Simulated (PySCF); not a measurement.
## Computed NMR parameters against published values

Mapped SMILES: `[CH3:1][CH2:2][O:3][CH3:4]`. Each H is labelled by its parent atom.

PySCF 2.14 calculation with PBE0/pcSseg-1 with gauge-including orbitals and geometry from PBE0-D3(BJ)/def2-SVP; fast rotation and ring inversion assumed for equivalent nuclei, non-relativistic, one computed conformer, no solvent.

Reference values: measured (unspecified (compiled from literature); RSC Adv. 2025, Origin of 13C NMR chemical shifts elucidated based on molecular orbital theory (ESI)).
```
atoms  quantity  reference  computed  computed, scaled
   C4     δ ¹³C       57.6      59.4              57.0
```

Reference values: measured (solution, not stated per compound (mostly CDCl3 or CCl4); Pretsch, Buehlmann, Badertscher, Structure Determination of Organic Compounds, 4th ed. (2009)).
```tsv
atoms	quantity	reference	computed	computed, scaled
C2	δ ¹³C	67.7	69.8	67.1
C4	δ ¹³C	57.6	59.4	57.0
C1	δ ¹³C	14.7	17.5	16.3
```

Reference values: measured (liquid, neat; K. Matsuzaki, S. Hayashi, W. Nakanishi, RSC Adv. 2024, ESI (observed values from its refs S1-S5)).
| atoms | quantity | reference | computed | computed, scaled |
| --- | --- | --- | --- | --- |
| O3 | δ ¹⁷O vs H2O | -22.5 | – | -5.7 |

Computed shifts are σ(ref) − σ with the named reference compound (TMS for H and C) calculated as an isolated molecule at the same level. The measured values may be among those fitted. Empirical linear scaling, fitted to shifts measured mostly in CDCl3 for H and C (δ vs TMS): ¹³C: δ = 178.46 − 0.972σ (rms 2.0 ppm, 209 shifts, 2.2 ppm with the 3 outliers that the fit left out); ¹⁷O: δ = 261.00 − 0.871σ (rms 11.6 ppm, 25 shifts vs liquid water, solution or neat liquid). Occasional misses reach two or three times the rms, and more in compound classes unlike the fitted ones.

How far are the unscaled ¹³C shifts from the references?

## Answers

Mean signed difference +2.12 ppm, mean absolute 2.12 ppm over 4 comparisons; the largest is +2.8 ppm at C1 (methyl carbon).

Cost: the PBE0/pcSseg-1 NMR shielding run behind this (12 atoms in its input) took 4.9 s (wall time) on one thread (processor not recorded).
